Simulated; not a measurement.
In plane-wave PAW r²SCAN, SnO2 in the rutile structure (P4_2/mnm) relaxes to a = 4.758 Å, c = 3.200 Å. Sn has 6 nearest neighbours from 2.06 Å (octahedral); O has 3 nearest neighbours from 2.06 Å (trigonal planar). Its formation energy from the elements is -1.84 eV/atom, with no fitted shifts.

The Kohn–Sham gap is 1.79 eV (direct). The valence maximum lies at Γ and the conduction minimum at Γ.

Measured, for comparison: a (Å) 4.737 [room temperature; as given in Zenji Hiroi, Progress in Solid State Chemistry (2015), arXiv:1503.02262] against 4.758; c (Å) 3.186 [room temperature; as given in Zenji Hiroi, Progress in Solid State Chemistry (2015), arXiv:1503.02262] against 3.200. The calculation is for a static lattice.

Symmetry was held in the r²SCAN relaxation. The references are the lowest solids computed at this level, not always the standard phases (solids in place of the gases). Spin–orbit coupling is left out wherever it is not named.

Potentials: the earlier of the program's two PAW sets. The files were generated under PBE; for other functionals the program regenerates the frozen cores, and for LDA and PBEsol the local potential too.
